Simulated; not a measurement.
In DFT-r²SCAN+D4 with PAW potentials, Rh in the fcc (Cu type) structure (Fm-3m) relaxes to a = 3.788 Å. Rh has 12 nearest neighbours from 2.68 Å (cuboctahedral).

Electronic character: metallic (no gap).

Measured, for comparison: a (Å) 3.794 [static lattice; 0 K; as given in Daniel Mejia-Rodriguez, S. B. Trickey, Physical review. B. (2018), arXiv:1807.09216] against 3.788. The calculation is for a static lattice.

Symmetry was held in the r²SCAN+D4 relaxation. The run is not spin-polarised. The pairwise dispersion correction was not fitted to metals. Spin–orbit coupling is left out wherever it is not named.

Potentials: the later of the program's two PAW sets.
